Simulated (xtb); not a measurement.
Input for xtb: GFN2-xTB on OH, 2S+1 = 2, a spin state set in the input, which need not be the lowest, a point of a bond scan (R = 0.903 Å).

```
$ xtb mol.xyz --gfn 2 --sp --chrg 0 --uhf 1
2

H      0.00000000     0.00000000     0.00000000
O      0.00000000     0.00000000     0.90285300
```

Program output:

```
[...]
           -------------------------------------------------
          |                Calculation Setup                |
           -------------------------------------------------



           -------------------------------------------------
          |                 G F N 2 - x T B                 |
           -------------------------------------------------

        Reference                      10.1021/acs.jctc.8b01176
      * Hamiltonian:
        H0-scaling (s, p, d)           1.850000    2.230000    2.230000
        zeta-weighting                 0.500000
      * Dispersion:
        s8                             2.700000
        a1                             0.520000
        a2                             5.000000
        s9                             5.000000
      * Repulsion:
        kExp                           1.500000    1.000000
        rExp                           1.000000
      * Coulomb:
        alpha                          2.000000
        third order                    shell-resolved
        anisotropic                    true
        a3                             3.000000
        a5                             4.000000
        cn-shift                       1.200000
        cn-exp                         4.000000
        max-rad                        5.000000


          ...................................................
          :                      SETUP                      :
          :.................................................:
          :  # basis functions                   5          :
          :  # atomic orbitals                   5          :
          :  # shells                            3          :
          :  # electrons                         7          :
          :  max. iterations                   250          :
          :  Hamiltonian                  GFN2-xTB          :
          :  restarted?                      false          :
          :  GBSA solvation                  false          :
          :  PC potential                    false          :
          :  electronic temp.          300.0000000     K    :
          :  accuracy                    1.0000000          :
          :  -> integral cutoff          0.2500000E+02      :
          :  -> integral neglect         0.1000000E-07      :
          :  -> SCF convergence          0.1000000E-05 Eh   :
          :  -> wf. convergence          0.1000000E-03 e    :
          :  Broyden damping             0.4000000          :
          :  net charge                          0          :
          :  unpaired electrons                  1          :
          ...................................................

 iter      E             dE          RMSdq      gap      omega  full diag
   1     -4.4532424 -0.445324E+01  0.395E+00   20.16       0.0  T
   2     -4.4532889 -0.464799E-04  0.240E+00   20.18       1.0  T
   3     -4.4533273 -0.383451E-04  0.933E-02   20.18       1.0  T
   4     -4.4533276 -0.286749E-06  0.386E-02   20.17       1.8  T
   5     -4.4533276 -0.489341E-07  0.302E-03   20.17      23.4  T
   6     -4.4533276 -0.169741E-08  0.432E-05   20.17    1635.4  T
   7     -4.4533276 -0.285993E-12  0.343E-06   20.17   20625.4  T

   *** convergence criteria satisfied after 7 iterations ***

         #    Occupation            Energy/Eh            Energy/eV
      -------------------------------------------------------------
         1        2.0000           -0.7126531             -19.3923
         2        2.0000           -0.5866193             -15.9627
         3        1.5000           -0.5023990             -13.6710
         4        1.5000           -0.5023990             -13.6710 (HOMO)
         5                          0.2388372               6.4991 (LUMO)
      -------------------------------------------------------------
                  HL-Gap            0.7412362 Eh           20.1701 eV
             Fermi-level           -0.3170900 Eh           -8.6285 eV

 SCC (total)                   0 d,  0 h,  0 min,  0.007 sec
 SCC setup                      ...        0 min,  0.000 sec (  1.250%)
 Dispersion                     ...        0 min,  0.000 sec (  0.330%)
 classical contributions        ...        0 min,  0.000 sec (  0.191%)
 integral evaluation            ...        0 min,  0.006 sec ( 81.252%)
 iterations                     ...        0 min,  0.001 sec ( 13.648%)
 molecular gradient             ...        0 min,  0.000 sec (  1.790%)
 printout                       ...        0 min,  0.000 sec (  1.341%)

         :::::::::::::::::::::::::::::::::::::::::::::::::::::
         ::                     SUMMARY                     ::
         :::::::::::::::::::::::::::::::::::::::::::::::::::::
         :: total energy              -4.424845651683 Eh    ::
         :: gradient norm              0.094772304998 Eh/a0 ::
         :: HOMO-LUMO gap             20.170063781295 eV    ::
         ::.................................................::
         :: SCC energy                -4.453327607649 Eh    ::
         :: -> isotropic ES            0.013686184345 Eh    ::
         :: -> anisotropic ES         -0.001679315381 Eh    ::
         :: -> anisotropic XC         -0.001067303375 Eh    ::
         :: -> dispersion             -0.000052768841 Eh    ::
         :: repulsion energy           0.028481955966 Eh    ::
         :: add. restraining           0.000000000000 Eh    ::
         :: total charge               0.000000000000 e     ::
         :::::::::::::::::::::::::::::::::::::::::::::::::::::

           -------------------------------------------------
          |                Property Printout                |
           -------------------------------------------------

    * Orbital Energies and Occupations

         #    Occupation            Energy/Eh            Energy/eV
      -------------------------------------------------------------
         1        2.0000           -0.7126531             -19.3923
         2        2.0000           -0.5866193             -15.9627
         3        1.5000           -0.5023990             -13.6710
         4        1.5000           -0.5023990             -13.6710 (HOMO)
         5                          0.2388372               6.4991 (LUMO)
      -------------------------------------------------------------
                  HL-Gap            0.7412362 Eh           20.1701 eV
             Fermi-level           -0.3170900 Eh           -8.6285 eV

     #   Z          covCN         q      C6AA      α(0)
     1   1 H        0.809     0.331     0.633     1.250
     2   8 O        0.809    -0.331    20.375     6.051

 Mol. C6AA /au·bohr⁶  :         28.054718
 Mol. C8AA /au·bohr⁸  :        528.892440
 Mol. α(0) /au        :          7.300601


Wiberg/Mayer (AO) data.
largest (>0.10) Wiberg bond orders for each atom

 ---------------------------------------------------------------------------
     #   Z sym  total        # sym  WBO       # sym  WBO       # sym  WBO
 ---------------------------------------------------------------------------
     1   1 H    0.890 --     2 O    0.890
     2   8 O    0.890 --     1 H    0.890
 ---------------------------------------------------------------------------

Topologies differ in total number of bonds
Writing topology from bond orders to xtbtopo.mol

molecular dipole:
                 x           y           z       tot (Debye)
 q only:        0.000       0.000      -0.565
   full:       -0.000       0.000      -0.791       2.012
molecular quadrupole (traceless):
                xx          xy          yy          xz          yz          zz
 q only:        0.482       0.000       0.482       0.000       0.000      -0.964
  q+dip:        0.732       0.000       0.732      -0.000       0.000      -1.464
Note: The following floating-point exceptions are signalling: IEEE_DENORMAL
normal termination of xtb
   full:        0.794      -0.000       0.794      -0.000       0.000      -1.588


           -------------------------------------------------
          | TOTAL ENERGY               -4.424845651683 Eh   |
          | GRADIENT NORM               0.094772304998 Eh/α |
          | HOMO-LUMO GAP              20.170063781295 eV   |
           -------------------------------------------------

------------------------------------------------------------------------
------------------------------------------------------------------------
 total:
 SCF:
```

The run finished.

Cost: roughly 0.04 core-seconds.
